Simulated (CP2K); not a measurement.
**A workflow on CH2O (SMILES [CH2][O])**

Aim: energy and gradient (triplet CH2O, UBLYP/pcseg-1), then energy and gradient (singlet CH2O, BLYP/pcseg-1), then energy and forces (triplet CH2O, UBLYP/pcseg-1), then energy and gradient (singlet CH2O, BLYP/pcseg-1), then energy and forces (triplet CH2O, UBLYP/pcseg-1), then energy and forces (singlet CH2O, BLYP/pcseg-1) of CH2O. 

Program for the calculation: CP2K 2026.2.

6 further runs of the same task are left out: 6 set aside as unsound or not needed.

**What is known from experiment.**

Formaldehyde is a planar molecule in its electronic ground state, X̃ ¹A₁. The ground-state rotational constants from earlier work, based on microwave frequencies and combination differences, are A″ = 281970.572 ± 0.024 MHz, B″ = 38836.0455 ± 0.0013 MHz and C″ = 34002.2034 ± 0.0012 MHz, as quoted in [1]. A fit to the Doppler-limited ultraviolet 2₀¹4₀³ band of the vapour at 293 K and 50 Pa gives 281970.85 ± 0.27, 38836.53 ± 0.27 and 34002.67 ± 0.16 MHz [1]. The two sets differ by less than 0.5 MHz, though for C″ this is about three times the fit uncertainty; the earlier set is the more precise. All these constants include zero-point motion. Those of the equilibrium structure are higher, by roughly 1 % for A and less for B and C.

The near-ultraviolet absorption leads to the Ã ¹A₂ state, which is pyramidal at equilibrium. Laser absorption at 293 K places the origin of the 2₀¹4₀³ band at 30340.08 cm⁻¹ and that of the 2₀²4₀¹ band at 919120592 ± 48 MHz, where the uncertainty is that of the fit only and the absolute accuracy is about 600 MHz [1]. Both upper levels carry quanta of C=O stretching and out-of-plane bending, so neither origin is a vertical or a 0–0 excitation energy. The upper-state constants A′, B′ and C′ are 246402.8 ± 4.0, 33158.0 ± 1.9 and 30268.8 ± 2.3 MHz for the level 2¹4³, and 259111.6 ± 4.3, 32952.3 ± 3.3 and 29764.4 ± 3.9 MHz for 2²4¹ [1]. Data at the high-wavenumber end were excluded from the 2₀¹4₀³ fit because line positions there were strongly perturbed [1].

Dual-comb spectroscopy of the vapour, at a resolution of 50 GHz, identified individual rovibronic transitions at 873.8, 874.6 and 875.4 THz (each ± 0.1 THz) in the 4₀³ band, and at 884.5 ± 0.2, 885.3 ± 0.2 and 886.2 ± 0.1 THz in the 2₀¹4₀¹ band [2]. These are not band maxima.

Photoionization of the gas, made by pyrolysis of paraformaldehyde, gives an appearance energy of 10.88 ± 0.04 eV for H₂CO⁺, from a linear extrapolation at threshold [3]. The source finds it in excellent agreement with the literature ionization energy [3].

The vibrational frequencies come from molecules in cold solids. In an argon matrix at 11 K, formaldehyde from irradiated methanol ice has its C=O stretch at 1742.1 cm⁻¹ and its CH₂ scissoring mode at 1499.1 cm⁻¹ [5]. Formaldehyde ice at 15 K absorbs near 1727 cm⁻¹ and at 1499 and 1253 cm⁻¹ [4]; the last band is probably the CH₂ rock. Formaldehyde formed from OCS and hydrogen atoms on amorphous water ice at 10 K has bands at 1720 and 1500 cm⁻¹ [6]. The C=O stretch is thus 15 to 22 cm⁻¹ lower in the ices than in argon, presumably through stronger intermolecular interactions, while the scissoring mode hardly moves. For the C=O stretch, the argon value is the closest of these to the free molecule. Harmonic frequencies for both modes lie higher than the observed fundamentals, by roughly 30 cm⁻¹, because of anharmonicity.

Sources

[1] "Spectroscopy of formaldehyde in the 30140-30790cm^-1 range" (2008, arXiv:0804.0207)
[2] "Broadband near-ultraviolet dual comb spectroscopy" (2023, arXiv:2312.07038)
[3] "Experimental Characterization of the Isomer-Selective Generation of the Astrochemically Relevant Hydroxymethylene Radical Cation (HCOH•+/DCOH•+)" (2024, doi:10.1021/acs.jpclett.4c02374)
[4] "H-atom addition and abstraction reactions in mixed CO, H2CO and CH3OH ices: an extended view on complex organic molecule formation" (2016, arXiv:1606.01049)
[5] "VIZSLA -- Versatile Ice Zigzag Sublimation Setup for Laboratory Astrochemistry" (2021, arXiv:2107.00445)
[6] "Successive H-atom addition to solid OCS on compact amorphous solid water" (2021, arXiv:2109.02296)

The runs below aren't set against these values.

## (1) The structure to begin with

The species is CH2O (4 atoms), meant as a triplet with charge 0. SMILES: `[CH2][O]`. The coordinates come from a GFN2-xTB relaxation.

Bond lengths: C1–O2 1.274 Å, C1–H3 1.103 Å, C1–H4 1.103 Å. Angles: O2–C1–H3 116.8°, O2–C1–H4 116.8°, H3–C1–H4 107.0°.

## (2) Energy and forces at UBLYP/pcseg-1 (lebedev grid 110, radial grid 75) (run 1)

Input file calc.inp:

```
&GLOBAL
  PROJECT_NAME calc
  RUN_TYPE ENERGY_FORCE
  PRINT_LEVEL MEDIUM
&END GLOBAL

&FORCE_EVAL
  METHOD Quickstep
  &DFT
    BASIS_SET_FILE_NAME ./pcseg_1.basis
    POTENTIAL_FILE_NAME POTENTIAL
    CHARGE 0
    MULTIPLICITY 3
    LSD T
    # Quickstep
    &QS
      METHOD GAPW
      EPS_DEFAULT 1.0E-10
    &END QS
    &MGRID
      CUTOFF 280
      REL_CUTOFF 50
      NGRIDS 4
    &END MGRID
    # cluster boundary conditions
    &POISSON
      PERIODIC NONE
      POISSON_SOLVER MULTIPOLE
    &END POISSON
    # self-consistent field
    &SCF
      SCF_GUESS ATOMIC
      EPS_SCF 1.0E-06
      MAX_SCF 30
      &OT ON
        MINIMIZER DIIS
        PRECONDITIONER FULL_ALL
      &END OT
      &OUTER_SCF
        EPS_SCF 1.0E-06
        MAX_SCF 5
      &END OUTER_SCF
    &END SCF
    &XC
      &XC_FUNCTIONAL
        &GGA_X_B88
        &END GGA_X_B88
        &GGA_C_LYP
        &END GGA_C_LYP
      &END XC_FUNCTIONAL
    &END XC
    # extra output
    &PRINT
      &MOMENTS
        PERIODIC F
        REFERENCE COM
        MAX_MOMENT 1
      &END MOMENTS
      &MO_CUBES
        NLUMO 1
        NHOMO -1
        WRITE_CUBE F
      &END MO_CUBES
      &HIRSHFELD OFF
      &END HIRSHFELD
    &END PRINT
  &END DFT
  &SUBSYS
    &CELL
      ABC [angstrom] 8.9 8.7 7.6
      PERIODIC NONE
    &END CELL
    &COORD
      C      0.053560    -0.032980    -0.216490
      O      0.971140     0.673500     0.315200
      H     -0.951980     0.417180    -0.270270
      H     -0.072720    -1.057700     0.171560
    &END COORD
    &TOPOLOGY
      &CENTER_COORDINATES
      &END CENTER_COORDINATES
    &END TOPOLOGY
    &KIND C
      BASIS_SET pcseg-1
      POTENTIAL ALL
      LEBEDEV_GRID 110
      RADIAL_GRID 75
    &END KIND
    &KIND O
      BASIS_SET pcseg-1
      POTENTIAL ALL
      LEBEDEV_GRID 110
      RADIAL_GRID 75
    &END KIND
    &KIND H
      BASIS_SET pcseg-1
      POTENTIAL ALL
      LEBEDEV_GRID 110
      RADIAL_GRID 75
    &END KIND
  &END SUBSYS
  &PRINT
    &FORCES ON
    &END FORCES
  &END PRINT
&END FORCE_EVAL
```

Started as:

```sh
$ OMP_NUM_THREADS=2 cp2k.psmp -i calc.inp -o calc.out
```

The program printed, cut to the lines that bear on the results:

```text
CP2K| version string:                                       CP2K version 2026.2
[...]
 GLOBAL| Method name                                                        CP2K
[...]
 GLOBAL| Run type                                                   ENERGY_FORCE
[...]
 DFT| Spin unrestricted (spin-polarized) Kohn-Sham calculation               UKS
 DFT| Multiplicity                                                             3
[...]
 DFT| Charge                                                                   0
[...]
 FUNCTIONAL| GGA_X_B88:
[...]
 FUNCTIONAL| GGA_C_LYP:
[...]
 QS| Method:                                                                GAPW
[...]
 QS| Density cutoff [a.u.]:                                                140.0
[...]
 QS| Relative density cutoff [a.u.]:                                        25.0
[...]
                             - Atoms:                                          4
[...]
                             - Spherical basis functions:                     38
[...]
 Number of electrons:                                                          9
[...]
     1 OT DIIS     0.15E+00    0.7     0.40417967      -106.4030134989 -1.06E+02
[...]
    20 OT DIIS     0.15E+00    0.7     0.00000077      -114.3490579572 -4.11E-10
  *** SCF run converged in    20 steps ***
[...]
  Overlap energy of the core charge distribution:               0.00000161322157
  Self energy of the core charge distribution:               -104.84381476465852
  Core Hamiltonian energy:                                    -12.69696958339672
  Hartree energy:                                              33.90478740160683
  Exchange-correlation energy:                                 -6.23680788012978
[...]
                     Mulliken Population Analysis
 #  Atom  Element  Kind  Atomic population (alpha,beta) Net charge  Spin moment
       1     C        1         3.397123     2.661614    -0.058737     0.735509
       2     O        2         4.586111     3.583226    -0.169337     1.002885
       3     H        3         0.508354     0.377537     0.114109     0.130817
       4     H        3         0.508412     0.377623     0.113965     0.130789
 # Total charge and spin        9.000000     7.000000    -0.000000     2.000000
[...]
  Dipole moment [Debye]
    X= -0.1446011E+01 Y= -0.7837000E+00 Z=  0.2646790E+00  Total=      1.6658896
[...]
 HOMO - LUMO gap [eV] :    2.842411
[...]
 ENERGY| Total FORCE_EVAL ( QS ) energy [hartree]           -114.349057957363584
 FORCES| Atomic forces [hartree/bohr]
 FORCES|   Atom     x               y               z               |f|
 FORCES|      1 -1.35365876E-02 -1.49028731E-02 -2.26417822E-02   3.02982694E-02
 FORCES|      2  2.13157135E-02  1.74152956E-02  1.56197530E-02   3.16485204E-02
 FORCES|      3 -1.02279357E-02  8.94513255E-03  4.74380912E-04   1.35959958E-02
 FORCES|      4  2.07263436E-03 -1.16573647E-02  6.70685343E-03   1.36077863E-02
 FORCES| Sum    -3.76175424E-04 -1.99809593E-04  1.59205140E-04
 FORCES| Total atomic force                                       4.54728600E-04
[...]
```

Wall time 38 s (2 threads of Intel Xeon Platinum 8488C (Sapphire Rapids), shared host); peak memory 0.52 GiB.

## (3) The singlet: energy and forces at BLYP/pcseg-1 (lebedev grid 110, radial grid 75) (run 2)

Input file job.inp:

```
&GLOBAL
    PROJECT job
    RUN_TYPE ENERGY_FORCE
    PRINT_LEVEL MEDIUM
&END
&FORCE_EVAL
    METHOD QUICKSTEP
    &DFT
        BASIS_SET_FILE_NAME ./pcseg_1.basis
        POTENTIAL_FILE_NAME POTENTIAL
        &QS
            METHOD GAPW
            EPS_DEFAULT 1.0E-10
        &END
        &MGRID
            CUTOFF 280
            REL_CUTOFF 50
            NGRIDS 4
        &END
        &POISSON
            PERIODIC NONE
            POISSON_SOLVER MULTIPOLE
        &END
        &SCF
            SCF_GUESS ATOMIC
            EPS_SCF 1.0E-06
            MAX_SCF 150
            ADDED_MOS 3
            &DIAGONALIZATION
                ALGORITHM STANDARD
            &END
            &MIXING
                METHOD DIRECT_P_MIXING
                ALPHA 0.4
            &END
        &END
        &XC
            &XC_FUNCTIONAL
                &GGA_X_B88
                &END
                &GGA_C_LYP
                &END
            &END
        &END
        &PRINT
            &MOMENTS
                PERIODIC F
                REFERENCE COM
                MAX_MOMENT 1
            &END
            &MO ON
                ENERGIES T
                OCCUPATION_NUMBERS T
                NDIGITS 6
                &EACH
                    QS_SCF 0
                &END
                ADD_LAST NUMERIC
            &END
            &HIRSHFELD OFF
            &END
        &END
    &END
    &SUBSYS
        &CELL
            ABC 8.9 8.7 7.6
            PERIODIC NONE
        &END
        &COORD
            C      0.053560    -0.032980    -0.216490
            O      0.971140     0.673500     0.315200
            H     -0.951980     0.417180    -0.270270
            H     -0.072720    -1.057700     0.171560
        &END
        &TOPOLOGY
            &CENTER_COORDINATES
            &END
        &END
        &KIND C
            BASIS_SET pcseg-1
            POTENTIAL ALL
            LEBEDEV_GRID 110
            RADIAL_GRID 75
        &END
        &KIND O
            BASIS_SET pcseg-1
            POTENTIAL ALL
            LEBEDEV_GRID 110
            RADIAL_GRID 75
        &END
        &KIND H
            BASIS_SET pcseg-1
            POTENTIAL ALL
            LEBEDEV_GRID 110
            RADIAL_GRID 75
        &END
    &END
    &PRINT
        &FORCES ON
        &END
    &END
&END
```

Started as:

```sh
$ OMP_NUM_THREADS=2 cp2k.psmp -i job.inp > job.out 2>&1
```

The program printed, cut to the lines that bear on the results:

```text
CP2K| version string:                                       CP2K version 2026.2
[...]
 GLOBAL| Method name                                                        CP2K
[...]
 GLOBAL| Run type                                                   ENERGY_FORCE
[...]
 DFT| Spin restricted Kohn-Sham (RKS) calculation                            RKS
 DFT| Multiplicity                                                             1
[...]
 DFT| Charge                                                                   0
[...]
 FUNCTIONAL| GGA_X_B88:
[...]
 FUNCTIONAL| GGA_C_LYP:
[...]
 QS| Method:                                                                GAPW
[...]
 QS| Density cutoff [a.u.]:                                                140.0
[...]
 QS| Relative density cutoff [a.u.]:                                        25.0
[...]
                             - Atoms:                                          4
[...]
                             - Spherical basis functions:                     38
[...]
 Number of electrons:                                                         16
[...]
     1 P_Mix/Diag. 0.40E+00    0.4     0.47942204      -114.5641049549 -1.15E+02
[...]
    14 DIIS/Diag.  0.15E-05    0.4     0.00000080      -114.4293171467 -8.89E-11
  *** SCF run converged in    14 steps ***
[...]
  Overlap energy of the core charge distribution:               0.00000161322157
  Self energy of the core charge distribution:               -104.84381476465852
  Core Hamiltonian energy:                                    -12.82332040707283
  Hartree energy:                                              33.97153714740402
  Exchange-correlation energy:                                 -6.22411365034894
[...]
 ENERGY| Total FORCE_EVAL ( QS ) energy [hartree]           -114.429317146650817
 FORCES| Atomic forces [hartree/bohr]
 FORCES|   Atom     x               y               z               |f|
 FORCES|      1  2.00714624E-02  4.06777928E-02  9.59997002E-02   1.06176687E-01
 FORCES|      2 -2.74034437E-02 -3.01438556E-02 -4.55365728E-02   6.10997563E-02
 FORCES|      3 -7.36187658E-03  1.25529965E-02 -3.06432194E-02   3.39231756E-02
 FORCES|      4  1.42221201E-02 -2.35898256E-02 -1.98290560E-02   3.39402421E-02
 FORCES| Sum    -4.71737759E-04 -5.02891899E-04 -9.14811669E-06
 FORCES| Total atomic force                                       6.89579918E-04
[...]
```

Wall time 7.2 s (2 threads of Intel Xeon Platinum 8488C (Sapphire Rapids), shared host); peak memory 0.44 GiB.

Runs 3 to 5 aren't shown in full; the table further down has their settings and results.

## (4) The singlet: energy and forces at BLYP/pcseg-1 (lebedev grid 590, radial grid 150) (run 6)

Input file molecule.inp:

```
&FORCE_EVAL
  METHOD Quickstep
  &DFT
    BASIS_SET_FILE_NAME ./pcseg_1.basis
    POTENTIAL_FILE_NAME POTENTIAL
    &QS
      METHOD GAPW
      EPS_DEFAULT 1.0E-10
    &END QS
    &MGRID
      CUTOFF 280
      REL_CUTOFF 50
      NGRIDS 4
    &END MGRID
    &POISSON
      PERIODIC NONE
      POISSON_SOLVER MULTIPOLE
    &END POISSON
    &SCF
      SCF_GUESS ATOMIC
      EPS_SCF 1.0E-06
      MAX_SCF 150
      ADDED_MOS 3
      &DIAGONALIZATION
        ALGORITHM STANDARD
      &END DIAGONALIZATION
      &MIXING
        METHOD DIRECT_P_MIXING
        ALPHA 0.4
      &END MIXING
    &END SCF
    &XC
      &XC_FUNCTIONAL
        &GGA_X_B88
        &END GGA_X_B88
        &GGA_C_LYP
        &END GGA_C_LYP
      &END XC_FUNCTIONAL
    &END XC
    &PRINT
      &MOMENTS
        PERIODIC F
        REFERENCE COM
        MAX_MOMENT 1
      &END MOMENTS
      &MO ON
        ENERGIES T
        OCCUPATION_NUMBERS T
        NDIGITS 6
        &EACH
          QS_SCF 0
        &END EACH
        ADD_LAST NUMERIC
      &END MO
      &HIRSHFELD OFF
      &END HIRSHFELD
    &END PRINT
  &END DFT
  &SUBSYS
    &CELL
      ABC 8.9 8.7 7.6
      PERIODIC NONE
    &END CELL
    &COORD
      C      0.053560    -0.032980    -0.216490
      O      0.971140     0.673500     0.315200
      H     -0.951980     0.417180    -0.270270
      H     -0.072720    -1.057700     0.171560
    &END COORD
    &TOPOLOGY
      &CENTER_COORDINATES
      &END CENTER_COORDINATES
    &END TOPOLOGY
    &KIND C
      BASIS_SET pcseg-1
      POTENTIAL ALL
      LEBEDEV_GRID 590
      RADIAL_GRID 150
    &END KIND
    &KIND O
      BASIS_SET pcseg-1
      POTENTIAL ALL
      LEBEDEV_GRID 590
      RADIAL_GRID 150
    &END KIND
    &KIND H
      BASIS_SET pcseg-1
      POTENTIAL ALL
      LEBEDEV_GRID 590
      RADIAL_GRID 150
    &END KIND
  &END SUBSYS
  &PRINT
    &FORCES ON
    &END FORCES
  &END PRINT
&END FORCE_EVAL

&GLOBAL
  PROJECT molecule
  RUN_TYPE ENERGY_FORCE
  PRINT_LEVEL MEDIUM
&END GLOBAL
```

Started as:

```sh
$ OMP_NUM_THREADS=2 cp2k.psmp molecule.inp > molecule.out
```

The program printed, cut to the lines that bear on the results:

```text
CP2K| version string:                                       CP2K version 2026.2
[...]
 GLOBAL| Method name                                                        CP2K
[...]
 GLOBAL| Run type                                                   ENERGY_FORCE
[...]
 DFT| Spin restricted Kohn-Sham (RKS) calculation                            RKS
 DFT| Multiplicity                                                             1
[...]
 DFT| Charge                                                                   0
[...]
 FUNCTIONAL| GGA_X_B88:
[...]
 FUNCTIONAL| GGA_C_LYP:
[...]
 QS| Method:                                                                GAPW
[...]
 QS| Density cutoff [a.u.]:                                                140.0
[...]
 QS| Relative density cutoff [a.u.]:                                        25.0
[...]
                             - Atoms:                                          4
[...]
                             - Spherical basis functions:                     38
[...]
 Number of electrons:                                                         16
[...]
     1 P_Mix/Diag. 0.40E+00    1.0     0.47942203      -114.5641049495 -1.15E+02
[...]
    14 DIIS/Diag.  0.15E-05    0.9     0.00000080      -114.4293171429 -8.92E-11
  *** SCF run converged in    14 steps ***
[...]
  Overlap energy of the core charge distribution:               0.00000161322157
  Self energy of the core charge distribution:               -104.84381476465852
  Core Hamiltonian energy:                                    -12.82332041712234
  Hartree energy:                                              33.97153715571411
  Exchange-correlation energy:                                 -6.22411364798094
[...]
 ENERGY| Total FORCE_EVAL ( QS ) energy [hartree]           -114.429317142894064
 FORCES| Atomic forces [hartree/bohr]
 FORCES|   Atom     x               y               z               |f|
 FORCES|      1  2.00714612E-02  4.06777916E-02  9.59997021E-02   1.06176688E-01
 FORCES|      2 -2.74034423E-02 -3.01438536E-02 -4.55365742E-02   6.10997557E-02
 FORCES|      3 -7.36187634E-03  1.25529960E-02 -3.06432193E-02   3.39231753E-02
 FORCES|      4  1.42221196E-02 -2.35898259E-02 -1.98290567E-02   3.39402425E-02
 FORCES| Sum    -4.71737777E-04 -5.02891874E-04 -9.14811183E-06
 FORCES| Total atomic force                                       6.89579912E-04
[...]
```

Wall time 17 s (2 threads of Intel Xeon Platinum 8488C (Sapphire Rapids), shared host); peak memory 0.45 GiB.

## (5) All runs side by side

```csv
run,level,iteration cap,solver,partner,energy (Eh),dipole moment (D),HOMO energy (eV),largest force (eV/Å),wall time
1,"UBLYP/pcseg-1 (lebedev grid 110, radial grid 75)",30,OT,base,-114.349058,1.67,-3.80,1.627,38 s
2,"BLYP/pcseg-1 (lebedev grid 110, radial grid 75)",150,DIAG,other spin,-114.429317,2.28,-5.91,5.460,7.2 s
3,"UBLYP/pcseg-1 (lebedev grid 302, radial grid 100)",30,OT,base,-114.349058,1.67,-3.80,1.627,56 s
4,"BLYP/pcseg-1 (lebedev grid 302, radial grid 100)",150,DIAG,other spin,-114.429317,2.28,-5.91,5.460,8.7 s
5,"UBLYP/pcseg-1 (lebedev grid 590, radial grid 150)",30,OT,base,-114.349058,1.67,-3.80,1.627,1.8 min
6,"BLYP/pcseg-1 (lebedev grid 590, radial grid 150)",150,DIAG,other spin,-114.429317,2.28,-5.91,5.460,17 s
```

## (6) Results

```
                                                               quantity          value
                                           singlet, run 6: total energy  -114.42932 Eh
                                          singlet, run 6: dipole moment         2.28 D
                                            singlet, run 6: HOMO energy       -5.91 eV
                                            singlet, run 6: LUMO energy       -3.46 eV
                                          singlet, run 6: HOMO–LUMO gap        2.45 eV
                               singlet, run 6: largest force on an atom     5.460 eV/Å
vertical energy of the singlet above the triplet, UBLYP/pcseg-1 (run 1)      -2.184 eV
vertical energy of the singlet above the triplet, UBLYP/pcseg-1 (run 3)      -2.184 eV
vertical energy of the singlet above the triplet, UBLYP/pcseg-1 (run 5)      -2.184 eV
```

In words: At UBLYP/pcseg-1: at this shape the singlet lies 2.18 eV (50 kcal/mol) below the triplet. Over the runs the total energy spans 2.184 eV. All runs together took 3.9 min, the longest 1.8 min.
